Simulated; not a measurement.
ZnGeP$_{2}$ (chalcopyrite, I-42d) is relaxed with PBE in a plane-wave PAW code. What lattice parameters of the conventional cell result?

a = 5.500 Å, c = 10.845 Å.

Give the free coordinates with the occupied sites.

In one choice of origin and axes:

```tsv
atom	site	symmetry	x	y	z
Zn	4a	-4..	0.0000	0.0000	0.0000
Ge	4b	-4..	0.0000	0.0000	0.5000
P	8d	.2.	0.2534	0.2500	0.1250
```

Is it a metal or does it have a gap at this level?

A gap of 1.14 eV, indirect.

Measured, for comparison: gap (eV) 2.05 [pseudodirect; temperature not stated; sources disagree; as given in Sergey N. Rashkeev, Sukit Limpijumnong, Walter R. L. Lambrecht, Physical review. B, Condensed matter (1999), arXiv:cond-mat/9809378] against 1.14 (no spin–orbit coupling); a (Å) 5.463 [temperature not stated; as given in Sergey N. Rashkeev, Sukit Limpijumnong, Walter R. L. Lambrecht, Physical review. B, Condensed matter (1999), arXiv:cond-mat/9809378] against 5.500; c (Å) 10.740 [temperature not stated; as given in Sergey N. Rashkeev, Sukit Limpijumnong, Walter R. L. Lambrecht, Physical review. B, Condensed matter (1999), arXiv:cond-mat/9809378] against 10.845. The calculation is for a static lattice.

The cell was relaxed with PBE under the symmetry of its start. Spin–orbit coupling is left out wherever it is not named.

Potentials: the later of the program's two PAW sets.
